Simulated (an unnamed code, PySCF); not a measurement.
**Zinc-blende BP: properties by level of theory**

Reference values: lattice constant a 4.525 Å (measured, static lattice: zero-point anharmonic expansion removed; as tabulated in Mejia-Rodriguez and Trickey (2018), arXiv:1807.09216); bulk modulus 176 GPa (measured, 0 K, zero-point effect removed, our sources range from 168 to 176; as tabulated in Goldzak et al. (2022), arXiv:2208.04865); cohesive energy 5.14 eV/atom (measured, static lattice: zero-point vibration energy added, our sources range from 5.14 to 5.20; as tabulated in Mejia-Rodriguez and Trickey (2018), arXiv:1807.09216).

| level (code) | lattice constant a (Å) | bulk modulus (GPa) | cohesive energy (eV/atom) |
|---|---|---|---|
| B3LYP (VWN-RPA form) (unnamed code) | 4.561 | 162 | [?] |
| r²SCANh (unnamed code) | 4.529 | 173 | [?] |
| MP2 (PySCF) | 4.487 | 184 | 5.78 |
| CCSD(T) (PySCF) | 4.515 | 174 | 5.38 |

**Question.** Fill in the missing entries.

**Answer.** 
- B3LYP (VWN-RPA form) (unnamed code), cohesive energy (eV/atom): 4.81
- r²SCANh (unnamed code), cohesive energy (eV/atom): 5.24

Differences from the reference values (errors of the level alone only where the reference is corrected to a static lattice):

```json
[
 {"level": "B3LYP (VWN-RPA form)", "lattice constant a (%)": "+0.80", "bulk modulus (%)": "-8.0", "cohesive energy (eV/atom)": "-0.33"},
 {"level": "r²SCANh", "lattice constant a (%)": "+0.09", "bulk modulus (%)": "-1.7", "cohesive energy (eV/atom)": "+0.10"},
 {"level": "MP2", "lattice constant a (%)": "-0.84", "bulk modulus (%)": "+4.5", "cohesive energy (eV/atom)": "+0.64"},
 {"level": "CCSD(T)", "lattice constant a (%)": "-0.22", "bulk modulus (%)": "-1.1", "cohesive energy (eV/atom)": "+0.24"}
]
```

Nearest: lattice constant a, r²SCANh or CCSD(T); bulk modulus, CCSD(T) or r²SCANh or MP2; cohesive energy, r²SCANh or CCSD(T) (levels that the numerical uncertainty doesn't separate are named together).

The unnamed code's density-functional and Hartree–Fock values are scalar-relativistic unless marked +SOC, with PAW data made under PBE.

Differences are worked out from the printed values.

Free atoms are spin-polarised, in the lowest state found; at levels without +SOC their spin–orbit coupling is left out.

Computed values are for the static lattice. The MP2 and CCSD(T) values have numerical uncertainties (k-mesh, basis set and, for CCSD(T), local threshold) of about 0.02 Å, 3 % and 0.16 eV/atom, so smaller differences from the reference can't be put down to the level.
